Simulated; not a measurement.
# BH− (sextet): wave-function methods side by side, aug-cc-pVTZ, part 2 of 2

Gaussian basis; aug-cc-pVTZ, core rule «outside noble gas», up to 1 orbitals frozen.

### Step 8. CASSCF and MRCISD+Q, 5 electrons in 5 orbitals

Input file in.yaml:

```yaml
crystal:
  periodic: [false, false, false]
  atoms:
    - {symbol: B, position_ang: [0.000000, 0.000000, 0.000000]}
    - {symbol: H, position_ang: [0.000000, 0.000000, 1.205800]}
basis:
  gaussian: {orbitals: aug-cc-pVTZ}
total_charge: -1
magnetization: {spin_polarized: false, initial_magnetization: 5}
correlation: {method: fic_mrcisd_q, electrons: outside_noble_gas, active_space: {window: {electrons: 5, orbitals: 5}, shells: [{species: B, l: s, shell: 2}, {species: B, l: p, shell: 2}, {species: H, l: s, shell: 1}]}}
```

Command:

```
dft run in.yaml --threads 2 --pin off --events-out ev --progress --plain --max-ram 15360MiB --backend cuda --devices 0, --max-vram 18GiB
```

The program printed (excerpt; [...] marks lines left out):

```text
Functional definition: HF
  name "HF"
  cite "Fock, Z. Phys. 61, 126 (1930) doi:10.1007/BF01340294"
  parent pbe
[...]
736 factors; integrals over basis functions are off by at most 2.1e-7 eV
[...]
a density is far from that of the atoms, so the factors are made again for it
762 factors; integrals over basis functions are off by at most 1.7e-7 eV
[...]
mean field -677.32254245 eV, -24.8911443294 hartree, gradient 5.7e-6 eV, S^2 8.750000; 10 other end points of the search recorded, 0 dependent functions left out
reference -677.32254245 eV, -24.8911443294 hartree; 6, 1 occupied and 63, 68 virtual orbitals, 762 factors
state -677.32254245 eV, -24.8911443294 hartree
contracted CI cycle   1: correlation 0.00000000 eV, 0.0000000000 hartree, residual 6.90e0 eV
contracted CI cycle   2: correlation -0.87017940 eV, -0.0319785032 hartree, residual 1.43e0 eV
contracted CI cycle   3: correlation -0.90703213 eV, -0.0333328161 hartree, residual 4.10e-1 eV
contracted CI cycle   4: correlation -0.91083433 eV, -0.0334725441 hartree, residual 1.46e-1 eV
contracted CI cycle   5: correlation -0.91124138 eV, -0.0334875031 hartree, residual 4.82e-2 eV
contracted CI cycle   6: correlation -0.91128529 eV, -0.0334891166 hartree, residual 1.49e-2 eV
contracted CI cycle   7: correlation -0.91128978 eV, -0.0334892816 hartree, residual 5.13e-3 eV
contracted CI cycle   8: correlation -0.91129030 eV, -0.0334893007 hartree, residual 1.64e-3 eV
contracted CI cycle   9: correlation -0.91129034 eV, -0.0334893024 hartree, residual 4.57e-4 eV
state -677.32254245 eV, -24.8911443294 hartree; corrected -678.25988123 eV, -24.9255908942 hartree
Total energy: -678.25988123 eV, -24.9255908942 hartree
Checks for a lower state left out: starts, orbital_swaps
```

Wall time 1.9 s (1 × H100 (card shared with other runs) with 2 threads of AMD EPYC 7R13, shared host); peak host memory 0.82 GiB.

From the report: 1 determinant; active occupations 1.00, 1.00, 1.00, 1.00, 1.00.

### Step 9. CASSCF and NEVPT4(SD), 5 electrons in 5 orbitals

Input file in.yaml:

```yaml
crystal:
  periodic: [false, false, false]
  atoms:
    - {symbol: B, position_ang: [0.000000, 0.000000, 0.000000]}
    - {symbol: H, position_ang: [0.000000, 0.000000, 1.205800]}
basis:
  gaussian: {orbitals: aug-cc-pVTZ}
total_charge: -1
magnetization: {spin_polarized: false, initial_magnetization: 5}
correlation: {method: fic_nevpt4_sd, electrons: outside_noble_gas, active_space: {window: {electrons: 5, orbitals: 5}, shells: [{species: B, l: s, shell: 2}, {species: B, l: p, shell: 2}, {species: H, l: s, shell: 1}]}}
```

The command is unchanged.

The program printed (excerpt; [...] marks lines left out):

```text
Functional definition: HF
  name "HF"
  cite "Fock, Z. Phys. 61, 126 (1930) doi:10.1007/BF01340294"
  parent pbe
[...]
736 factors; integrals over basis functions are off by at most 2.1e-7 eV
[...]
a density is far from that of the atoms, so the factors are made again for it
762 factors; integrals over basis functions are off by at most 1.7e-7 eV
[...]
mean field -677.32254245 eV, -24.8911443294 hartree, gradient 5.7e-6 eV, S^2 8.750000; 10 other end points of the search recorded, 0 dependent functions left out
reference -677.32254245 eV, -24.8911443294 hartree; 6, 1 occupied and 63, 68 virtual orbitals, 762 factors
state -677.32254245 eV, -24.8911443294 hartree
state -677.32254245 eV, -24.8911443294 hartree; corrected -678.17261659 eV, -24.9223839778 hartree
Total energy: -678.17261659 eV, -24.9223839778 hartree
Checks for a lower state left out: starts, orbital_swaps
```

It took 1.9 s on 1 × H100 (card shared with other runs) with 2 threads of AMD EPYC 7R13, shared host; peak host memory 0.82 GiB.

From the report: 1 determinant; active occupations 1.00, 1.00, 1.00, 1.00, 1.00.

### Step 10. CASSCF and NEVPT2, 5 electrons in 5 orbitals

Input file in.yaml:

```yaml
crystal:
  periodic: [false, false, false]
  atoms:
    - {symbol: B, position_ang: [0.000000, 0.000000, 0.000000]}
    - {symbol: H, position_ang: [0.000000, 0.000000, 1.205800]}
basis:
  gaussian: {orbitals: aug-cc-pVTZ}
total_charge: -1
magnetization: {spin_polarized: false, initial_magnetization: 5}
correlation: {method: sc_nevpt2, electrons: outside_noble_gas, active_space: {window: {electrons: 5, orbitals: 5}, shells: [{species: B, l: s, shell: 2}, {species: B, l: p, shell: 2}, {species: H, l: s, shell: 1}]}}
```

Command:

```
dft run in.yaml --threads 1 --pin off --events-out ev --progress --plain --max-ram 2560MiB --backend cpu
```

The program printed (excerpt; [...] marks lines left out):

```text
Functional definition: HF
  name "HF"
  cite "Fock, Z. Phys. 61, 126 (1930) doi:10.1007/BF01340294"
  parent pbe
[...]
736 factors; integrals over basis functions are off by at most 2.1e-7 eV
[...]
a density is far from that of the atoms, so the factors are made again for it
762 factors; integrals over basis functions are off by at most 1.7e-7 eV
[...]
mean field -677.32254245 eV, -24.8911443294 hartree, gradient 5.6e-6 eV, S^2 8.750000; 10 other end points of the search recorded, 0 dependent functions left out
reference -677.32254245 eV, -24.8911443294 hartree; 6, 1 occupied and 63, 68 virtual orbitals, 762 factors
state -677.32254245 eV, -24.8911443294 hartree
state -677.32254245 eV, -24.8911443294 hartree; corrected -677.87027692 eV, -24.9112731998 hartree
Total energy: -677.87027692 eV, -24.9112731998 hartree
Checks for a lower state left out: starts, orbital_swaps
```

Wall time 3.7 s (1 thread of AMD EPYC 7R13, shared host).

From the report: 1 determinant; active occupations 1.00, 1.00, 1.00, 1.00, 1.00.

### Step 11. Full CI

Input file in.yaml:

```yaml
crystal:
  periodic: [false, false, false]
  atoms:
    - {symbol: B, position_ang: [0.000000, 0.000000, 0.000000]}
    - {symbol: H, position_ang: [0.000000, 0.000000, 1.205800]}
basis:
  gaussian: {orbitals: aug-cc-pVTZ}
total_charge: -1
magnetization: {spin_polarized: false, initial_magnetization: 5}
correlation: {method: fci, electrons: outside_noble_gas}
```

Command:

```
dft run in.yaml --threads 2 --pin off --events-out ev --progress --plain --max-ram 15360MiB --backend cuda --devices 0, --max-vram 18GiB
```

The program printed:

```text
Functional definition: HF
  name "HF"
  cite "Fock, Z. Phys. 61, 126 (1930) doi:10.1007/BF01340294"
  parent pbe
  exchange = exact_x
  correlation = 0
736 factors; integrals over basis functions are off by at most 2.1e-7 eV
mean field evaluation 1: about -655.7439 eV, gradient 2.6e1 eV
mean field evaluation 2: about -656.2798 eV, gradient 2.6e1 eV
mean field evaluation 4: about -676.7510 eV, gradient 4.4e0 eV
mean field evaluation 8: about -677.3684 eV, gradient 5.3e-1 eV
mean field evaluation 16: about -677.3217 eV, gradient 5.9e-2 eV
mean field evaluation 32: about -677.3225 eV, gradient 2.3e-6 eV
mean field evaluation 64: about -677.1337 eV, gradient 1.1e0 eV
mean field evaluation 96: about -670.3293 eV, gradient 1.2e1 eV
mean field evaluation 128: about -677.3952 eV, gradient 4.3e-1 eV
a density is far from that of the atoms, so the factors are made again for it
762 factors; integrals over basis functions are off by at most 1.7e-7 eV
mean field evaluation 160: about -677.3684 eV, gradient 5.3e-1 eV
mean field evaluation 192: about -676.4730 eV, gradient 1.5e-6 eV
mean field evaluation 224: about -677.2587 eV, gradient 8.2e-1 eV
mean field evaluation 256: about -670.3301 eV, gradient 7.9e0 eV
mean field evaluation 288: about -677.3132 eV, gradient 2.7e-1 eV
mean field -677.32254245 eV, -24.8911443294 hartree, gradient 5.7e-6 eV, S^2 8.750000; 10 other end points of the search recorded, 0 dependent functions left out
mean field evaluation 320: about -677.3252 eV, gradient 7.5e-2 eV
mean field evaluation 352: about -676.5714 eV, gradient 6.6e-1 eV
mean field evaluation 384: about -676.4735 eV, gradient 2.3e-4 eV
determinant -677.32254245 eV, -24.8911443294 hartree, with singles and doubles -678.21023868 eV, -24.9237665642 hartree
determinant -676.47299278 eV, -24.8599239547 hartree, with singles and doubles -677.30860174 eV, -24.8906320177 hartree
1 core orbitals not correlated: weight in the atoms' cores, before any rotation towards them, 1.000 or more for the frozen orbitals, at most 0.000 for the correlated occupied ones
reference -677.32254245 eV, -24.8911443294 hartree; 5, 0 occupied and 63, 68 virtual orbitals, 762 factors
Error: with vectors over 2608256 determinants and the model space of their search the run needs 17.96 GiB of the host's memory, and 15.00 GiB are given; the device can't take them either
refused for memory
```

Run time: 10 s. Hardware: 1 × H100 (card shared with other runs) with 2 threads of AMD EPYC 7R13, shared host; peak host memory 2.1 GiB.

The run was refused for memory; it gives no energy for the table.

### Step 12. How many determinants matter

Natural occupations of the CASSCF valence state about the gap (report; correlated orbitals 1 to 5): 1.000, 1.000, 1.000, 1.000, 1.000. The count of effectively unpaired electrons, Σ n²(2 − n)², is 5.00; a single determinant of this spin has 5.

### Step 13. The ladder

The yardstick is UCCSDT(Q), where the cluster series has nearly closed. Rows without a time come out of other runs: HF, MP2 and CCSD of CCSD(T), CCSDT of CCSDT(Q), CASSCF and MRCISD of the multireference runs. The times of RCCSD(T), UCCSD(T) include forces.

Differences are taken before rounding.

| method | energy from the lowest RHF (kJ/mol) | from UCCSDT(Q) (kJ/mol) | time |
| --- | --- | --- | --- |
| RHF | 0.0 | +90.9 |  |
| UHF | 0.0 | +90.9 |  |
| RMP2 | -65.9 | +25.1 |  |
| UMP2 | -65.9 | +25.0 |  |
| RCCSD | -88.6 | +2.3 |  |
| UCCSD | -88.7 | +2.2 |  |
| RCCSD(T) | -90.3 | +0.6 | 9 s |
| UCCSD(T) | -90.4 | +0.6 | 9.6 s |
| BCCD(T) | -90.3 | +0.6 | 7 s |
| RCCSDT | -90.9 | +0.1 |  |
| UCCSDT | -90.9 | 0.0 |  |
| RCCSDT(Q) | -90.9 | +0.1 | 6.5 s (GPU) |
| UCCSDT(Q) | -90.9 | 0 | 3.1 s (GPU) |
| CASSCF valence | 0.0 | +90.9 |  |
| NEVPT2 valence | -52.8 | +38.1 | 3.7 s |
| NEVPT4(SD) valence | -82.0 | +8.9 | 1.9 s (GPU) |
| MRCISD valence | -87.9 | +3.0 |  |
| MRCISD+Q valence | -90.4 | +0.5 | 1.9 s (GPU) |

Some runs used a GPU and others CPU threads alone; cost is compared among the CPU runs only.

Among the levels timed on like hardware, those that no quicker one beats, quickest first: NEVPT2 valence (3.7 s, +38.1 kJ/mol); BCCD(T) (7 s, +0.6 kJ/mol); UCCSD(T) (9.6 s, +0.6 kJ/mol).

### Step 14. What came out

The summary covers parts 1 to 2.

| quantity | value |
| --- | --- |
| UCCSDT(Q) below the RHF energy | -0.9425 eV |
| RMP2 from UCCSDT(Q) | +25.1 kJ/mol |
| UMP2 from UCCSDT(Q) | +25.0 kJ/mol |
| RCCSD from UCCSDT(Q) | +2.3 kJ/mol |
| RCCSD(T) from UCCSDT(Q) | +0.6 kJ/mol |
| UCCSD(T) from UCCSDT(Q) | +0.6 kJ/mol |
| RCCSDT(Q) from UCCSDT(Q) | +0.1 kJ/mol |
| NEVPT2 valence from UCCSDT(Q) | +38.1 kJ/mol |
| NEVPT4(SD) valence from UCCSDT(Q) | +8.9 kJ/mol |
| MRCISD+Q valence from UCCSDT(Q) | +0.5 kJ/mol |
| levels within 1 kcal/mol (43 meV) | RCCSD, UCCSD, RCCSD(T), UCCSD(T), BCCD(T), RCCSDT, UCCSDT, RCCSDT(Q), MRCISD valence, MRCISD+Q valence |
| T1 diagnostic | 0.024 |
| effectively unpaired electrons | 5.00 |

RCCSD(T) lands +0.6 kJ/mol from the yardstick (0.7 % of the correlation energy). One determinant dominates. Of the multireference levels listed MRCISD+Q valence comes nearest in total energy (+0.5 kJ/mol), which doesn't show that its space is the better one. These misses are within one basis, not against nature; the frozen cores of restricted and unrestricted runs differ, which can shift their rows. The highest orbital lies above zero: the basis alone holds the extra electron.

For cost: UCCSD(T) gets within 0.6 kJ/mol in 9.6 s; the quickest level in the cost chart, NEVPT2 valence, takes 3.7 s and misses by 38.1 kJ/mol.
